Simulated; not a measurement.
## Zn, first-principles data

Zn:
```
CELL_PARAMETERS angstrom
      2.58765     0.00000     0.00000
     -1.29383     2.24097     0.00000
      0.00000     0.00000     4.92778
ATOMIC_POSITIONS crystal
  Zn 0.33333 0.66667 0.25000
  Zn 0.66667 0.33333 0.75000
```

Space group P6_3/mmc (No. 194), hcp (Mg type); conventional cell a = b = 2.5877 Å, c = 4.9278 Å, α = β = 90.00°, γ = 120.00°.

Method: PBEsol in a plane-wave PAW code. The cell and atoms are relaxed at this level. Other levels are named where they apply.

**Cell and energy**

* **Volume per atom**: 14.29 Å³
* **Density**: 7.60 g/cm³

**Electronic structure**

* **Electronic character**: metallic (no gap)
* **Density of states at the Fermi level**: 0.19 states/eV per atom (mean over ±0.08 eV)

**Mechanics**

- Elastic constants (relaxed ions, GPa) = C11 = 212, C12 = 54.7, C13 = 55.8, C33 = 73.1, C44 = 35.4
- Mechanical stability = stable (all eigenvalues of C positive)
- Hill bulk and shear moduli = 81.1 and 46.2 GPa
- Young's modulus = 117 GPa
- Poisson's ratio = 0.26
- Debye temperature from the elastic constants = 336 K

**Phonons**

- Highest zone-centre frequency: 138 cm⁻¹
- Zone-centre stability: no imaginary mode at Γ

Measured values beside these (the calculation is for a static lattice, so differences also hold thermal and zero-point effects unless the basis says static lattice):

| quantity | measured | PBEsol | basis and source |
|---|---|---|---|
| V (Å³/atom) | 14.86 | 14.29 | static lattice; 0 K; as given in K. Lejaeghere, V. Van Speybroeck, G. Van Oost et al., Critical reviews in solid state and materials sciences (2013), arXiv:1204.2733 |
| C11 (GPa) | 177 | 212 | 0 K or low temperature; 0 K; extrapolated to 0 K; zero-point effects included; as given in Musanna Galib, Okan K. Orhan, Mauricio Ponga, The Journal of Physical Chemistry C (2023), arXiv:2209.08184 |
| C12 (GPa) | 34.8 | 54.7 | 0 K or low temperature; 0 K; extrapolated to 0 K; zero-point effects included; as given in Musanna Galib, Okan K. Orhan, Mauricio Ponga, The Journal of Physical Chemistry C (2023), arXiv:2209.08184 |
| C13 (GPa) | 52.8 | 55.8 | 0 K or low temperature; 0 K; extrapolated to 0 K; zero-point effects included; as given in Musanna Galib, Okan K. Orhan, Mauricio Ponga, The Journal of Physical Chemistry C (2023), arXiv:2209.08184 |
| C33 (GPa) | 68.5 | 73.1 | 0 K or low temperature; 0 K; extrapolated to 0 K; zero-point effects included; as given in Musanna Galib, Okan K. Orhan, Mauricio Ponga, The Journal of Physical Chemistry C (2023), arXiv:2209.08184 |
| C44 (GPa) | 45.9 | 35.4 | 0 K or low temperature; 0 K; extrapolated to 0 K; zero-point effects included; as given in Musanna Galib, Okan K. Orhan, Mauricio Ponga, The Journal of Physical Chemistry C (2023), arXiv:2209.08184 |

The cell keeps a stress of up to 0.3 GPa. The PBEsol relaxation kept the symmetry of its start. As this level gives no gap, shear constants depend on the k-mesh and smearing (Fermi–Dirac, 0.1 eV here). As this level gives no gap, phonon frequencies hold no LO–TO term and depend on the k-mesh and smearing (Fermi–Dirac, 0.1 eV here). Axis ratios of metals converge slowly with the k-mesh, so a and c are less sure than the volume. On the denser mesh and wider smearing of the elastic run this cell carries a stress of 0.7 GPa.

Potentials: the earlier of the program's two PAW sets. The files were generated under PBE; for other functionals the program regenerates the frozen cores, and for LDA and PBEsol the local potential too.
